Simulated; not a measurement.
**BH4 (doublet): one geometry, many settings at distance B1–H4 along a hydrogen transfer = 1.412 Å**

What do other methods and options give for BH4 (doublet) at this geometry, and how long do they take?

The runs use an electronic-structure code, Gaussian basis; the settings change from run to run.

10 further runs of the same task are left out: 1 that didn't finish, 9 set aside as unsound or not needed.

## Step 1: What is computed

The geometry derives from fragments relaxed apart (PBE0/def2-TZVP) and kept rigid, so it is no stationary point. A hydrogen atom is moved between rigid fragments.

5 atoms, charge 0, spin multiplicity 2.

Atoms are counted from 1 here; the program's logs count them from 0.

Bond lengths: B1–H2 1.193 Å, B1–H3 1.193 Å, B1–H4 1.412 Å. Angles: H2–B1–H3 120.0°, H2–B1–H4 120.0°, H3–B1–H4 120.0°.

## Step 2: NEVPT4(SD)(3,6)/6-31G

in.yaml reads:

```yaml
crystal:
  periodic: [false, false, false]
  atoms:
    - {symbol: B, position_ang: [-0.181146, 0.000000, 0.000000]}
    - {symbol: H, position_ang: [-0.777880, 1.033571, 0.000000]}
    - {symbol: H, position_ang: [-0.777880, -1.033571, 0.000000]}
    - {symbol: H, position_ang: [1.230854, 0.000000, 0.000000]}
    - {symbol: H, position_ang: [2.267854, 0.000000, 0.000000]}
basis:
  gaussian: {orbitals: 6-31G}
magnetization: {spin_polarized: false, initial_magnetization: 1}
correlation: {method: fic_nevpt4_sd, electrons: valence, active_space: {window: {electrons: 3, orbitals: 6}, states: [{multiplicity: 2, weights: [1, 1, 1, 0.5]}], root: 1}}
scf: {lower_state_search: off}
```

On the command line:

```
$ dft run in.yaml --threads 1 --pin off --events-out ev --progress --plain --max-ram 2393MiB
```

Log:

```text
Functional definition: HF
  name "HF"
  cite "Fock, Z. Phys. 61, 126 (1930) doi:10.1007/BF01340294"
  parent pbe
  exchange = exact_x
  correlation = 0
these checks for a lower state are left out or cut short: stability, starts, cluster_reference, orbital_swaps, neighbouring_geometries, increment
385 factors; integrals over basis functions are off by at most 7.1e-8 eV
mean field evaluation 1: about -729.4439 eV, gradient 9.1e0 eV
mean field evaluation 2: about -729.4397 eV, gradient 9.1e0 eV
mean field evaluation 4: about -730.1089 eV, gradient 1.0e0 eV
mean field evaluation 8: about -730.1480 eV, gradient 6.2e-3 eV
mean field -730.14800038 eV, -26.8324441018 hartree, gradient 1.8e-6 eV, S^2 0.750000; 0 other end points of the search recorded, 0 dependent functions left out
reference -730.14800038 eV, -26.8324441018 hartree; 5, 4 occupied and 12, 13 virtual orbitals, 385 factors
state -730.30179649 eV, -26.8380960045 hartree
state -728.17036392 eV, -26.7597673025 hartree
state -723.51800685 eV, -26.5887963338 hartree
state -723.22632650 eV, -26.5780772786 hartree
state -730.30179649 eV, -26.8380960045 hartree; corrected -732.49340343 eV, -26.9186360741 hartree
state -728.17036392 eV, -26.7597673025 hartree; corrected -730.79665044 eV, -26.8562815521 hartree
state -723.51800685 eV, -26.5887963338 hartree; corrected -726.46686408 eV, -26.6971648380 hartree
state -723.22632650 eV, -26.5780772786 hartree; corrected -726.01523430 eV, -26.6805677497 hartree
Total energy: -730.79665044 eV, -26.8562815521 hartree
Checks for a lower state left out: stability, starts, cluster_reference, orbital_swaps, neighbouring_geometries, increment
```

Run time: 0.81 s. Hardware: 1 thread of Arm Neoverse V2, shared host.

From the report: 90 determinants; active occupations (of the averaged states) 1.56, 0.72, 0.70, 0.01, 0.00, 0.00.

## Step 3: CISDT/6-31G

in.yaml: that of step 2 with these lines changed.

```diff
@@ -11,3 +11,3 @@
 magnetization: {spin_polarized: false, initial_magnetization: 1}
-correlation: {method: fic_nevpt4_sd, electrons: valence, active_space: {window: {electrons: 3, orbitals: 6}, states: [{multiplicity: 2, weights: [1, 1, 1, 0.5]}], root: 1}}
-scf: {lower_state_search: off}
+correlation: {active_space: {ras: {orbitals: [3, 1, 12], electrons: 7, max_holes: 3, max_particles: 3}, fixed_orbitals: true}}
+accuracy: high
```

The command is unchanged.

Log:

```text
Functional definition: HF
  name "HF"
  cite "Fock, Z. Phys. 61, 126 (1930) doi:10.1007/BF01340294"
  parent pbe
  exchange = exact_x
  correlation = 0
405 factors; integrals over basis functions are off by at most 3.1e-9 eV
mean field evaluation 1: about -729.4439 eV, gradient 9.1e0 eV
mean field evaluation 2: about -729.4397 eV, gradient 9.1e0 eV
mean field evaluation 4: about -730.1089 eV, gradient 1.0e0 eV
mean field evaluation 8: about -730.1480 eV, gradient 6.2e-3 eV
mean field evaluation 16: about -728.1430 eV, gradient 1.2e-1 eV
mean field evaluation 32: about -728.1431 eV, gradient 1.8e-4 eV
mean field -730.14800039 eV, -26.8324441021 hartree, gradient 3.2e-8 eV, S^2 0.750000; 3 other end points of the search recorded, 0 dependent functions left out
reference -730.14800039 eV, -26.8324441021 hartree; 5, 4 occupied and 12, 13 virtual orbitals, 405 factors
state -732.51455499 eV, -26.9194133798 hartree
Total energy: -732.51455499 eV, -26.9194133798 hartree
```

Run time: 0.57 s. Hardware: 1 thread of Arm Neoverse V2, shared host.

From the report: 12,863 determinants.

## Step 4: CCSDT(Q)/B on UHF/6-31G

in.yaml: that of step 3 with these lines changed.

```diff
@@ -10,4 +10,7 @@
   gaussian: {orbitals: 6-31G}
-magnetization: {spin_polarized: false, initial_magnetization: 1}
-correlation: {active_space: {ras: {orbitals: [3, 1, 12], electrons: 7, max_holes: 3, max_particles: 3}, fixed_orbitals: true}}
+magnetization: {spin_polarized: true, initial_magnetization: 1}
+hamiltonian: {pseudopotentials: {relativity: none}}
+correlation: {method: ccsdt_q_b, electrons: outside_noble_gas}
 accuracy: high
+scf: {lower_state_search: full}
+output: {forces: true}
```

Same command.

Log (excerpt; [...] marks lines left out):

```text
Functional definition: HF
  name "HF"
  cite "Fock, Z. Phys. 61, 126 (1930) doi:10.1007/BF01340294"
  parent pbe
[...]
405 factors; integrals over basis functions are off by at most 3.1e-9 eV
[...]
mean field -730.35364626 eV, -26.8400014488 hartree, gradient 2.3e-8 eV, S^2 0.778033; 6 other end points of the search recorded, 0 dependent functions left out
determinant -730.35364626 eV, -26.8400014488 hartree, with singles and doubles -732.52182959 eV, -26.9196807163 hartree
determinant -728.24595261 eV, -26.7625451355 hartree, with singles and doubles -730.88439700 eV, -26.8595061785 hartree
1 core orbitals not correlated: weight in the atoms' cores, before any rotation towards them, 1.000 or more for the frozen orbitals, at most 0.000 for the correlated occupied ones
reference -730.35364626 eV, -26.8400014488 hartree; 4, 3 occupied and 12, 13 virtual orbitals, 405 factors
second order -1.59176093 eV of doubles, -0.00000000 eV of singles
cycle   1  -1.96788098 eV  change   -3.8e-1 eV  update   4.9e-2
[...]
cycle  23  -2.20757310 eV  change  -2.2e-10 eV  update  4.3e-10
perturbative correction -0.00068180 eV, -0.0000250558 hartree
[...]
Total energy: -732.56190117 eV, -26.9211533197 hartree
Atom 0 at    -0.181146     0.000000     0.000000 Å, force     0.467168    -0.000000     0.000000 eV/Å
Atom 1 at    -0.777880     1.033571     0.000000 Å, force     0.006220     0.332649     0.000000 eV/Å
Atom 2 at    -0.777880    -1.033571     0.000000 Å, force     0.006220    -0.332649    -0.000000 eV/Å
Atom 3 at     1.230854     0.000000     0.000000 Å, force    -0.924369    -0.000000    -0.000000 eV/Å
Atom 4 at     2.267854     0.000000     0.000000 Å, force     0.444761     0.000000     0.000000 eV/Å
Dipole moment:    -0.164533     0.000000    -0.000000 e Å
```

Wall time 7 s (1 thread of Arm Neoverse V2, shared host).

From the report: ⟨S²⟩ of the determinant 0.778 (pure doublet: 0.75); correlation -2.2083 eV; T1 0.012; largest double amplitude 0.07.

## Step 5: CCSDT(Q) on ROHF/6-31G*

in.yaml reads:

```yaml
crystal:
  periodic: [false, false, false]
  atoms:
    - {symbol: B, position_ang: [-0.181146, 0.000000, 0.000000]}
    - {symbol: H, position_ang: [-0.777880, 1.033571, 0.000000]}
    - {symbol: H, position_ang: [-0.777880, -1.033571, 0.000000]}
    - {symbol: H, position_ang: [1.230854, 0.000000, 0.000000]}
    - {symbol: H, position_ang: [2.267854, 0.000000, 0.000000]}
basis:
  gaussian: {orbitals: "6-31G*"}
magnetization: {spin_polarized: false, initial_magnetization: 1}
correlation: {method: ccsdt_q, electrons: outside_noble_gas}
output: {forces: true}
```

Launched as before.

Log (excerpt; [...] marks lines left out):

```text
Functional definition: HF
  name "HF"
  cite "Fock, Z. Phys. 61, 126 (1930) doi:10.1007/BF01340294"
  parent pbe
[...]
437 factors; integrals over basis functions are off by at most 1.8e-7 eV
[...]
mean field -730.47060570 eV, -26.8442996286 hartree, gradient 9.5e-7 eV, S^2 0.750000; 1 other end points of the search recorded, 0 dependent functions left out
determinant -730.47060570 eV, -26.8442996286 hartree, with singles and doubles -733.39085593 eV, -26.9516168452 hartree
determinant -728.34053860 eV, -26.7660211065 hartree, with singles and doubles -731.69907691 eV, -26.8894451128 hartree
1 core orbitals not correlated: weight in the atoms' cores, before any rotation towards them, 1.000 or more for the frozen orbitals, at most 0.000 for the correlated occupied ones
reference -730.47060570 eV, -26.8442996286 hartree; 4, 3 occupied and 18, 19 virtual orbitals, 437 factors
second order -2.18939846 eV of doubles, -0.10069670 eV of singles
cycle   1  -2.72353416 eV  change   -4.3e-1 eV  update   5.4e-2
[...]
cycle  14  -2.98329940 eV  change    3.9e-7 eV  update   1.3e-7
perturbative correction -0.00047634 eV, -0.0000175052 hartree
[...]
Total energy: -733.45438144 eV, -26.9539513646 hartree
Atom 0 at    -0.181146     0.000000     0.000000 Å, force     0.509124     0.000000     0.000000 eV/Å
Atom 1 at    -0.777880     1.033571     0.000000 Å, force     0.098977     0.168746    -0.000000 eV/Å
Atom 2 at    -0.777880    -1.033571     0.000000 Å, force     0.098977    -0.168746    -0.000000 eV/Å
Atom 3 at     1.230854     0.000000     0.000000 Å, force    -1.216870    -0.000000    -0.000000 eV/Å
Atom 4 at     2.267854     0.000000     0.000000 Å, force     0.509792    -0.000000    -0.000000 eV/Å
Dipole moment:    -0.166184     0.000000    -0.000000 e Å
```

It took 9.5 s on 1 thread of Arm Neoverse V2, shared host.

From the report: correlation -2.9838 eV; T1 0.026; largest double amplitude 0.06.

## Step 6: All runs side by side

```csv
level,correlated,functions,energy (eV),time
"NEVPT4(SD)(3,6)/6-31G (excited root 1 of an average)",valence,17,-730.7967,0.81 s
CISDT/6-31G,valence,17,-732.5146,0.57 s
CCSDT(Q)/B on UHF/6-31G,outside noble gas,17,-732.5619,7 s
CCSDT(Q) on ROHF/6-31G*,outside noble gas,23,-733.4544,9.5 s
```

## Step 7: Summary of results

| quantity | value |
| --- | --- |
| runs | 4 |
| quickest | CISDT/6-31G, 0.57 s |
| slowest | CCSDT(Q) on ROHF/6-31G*, 9.5 s |

Total energies in different bases, with other cores or another treatment of relativity can't be set against each other. CCSDT(Q) on ROHF/6-31G* took 17 times as long as CISDT/6-31G; the jobs differ in more than the method.
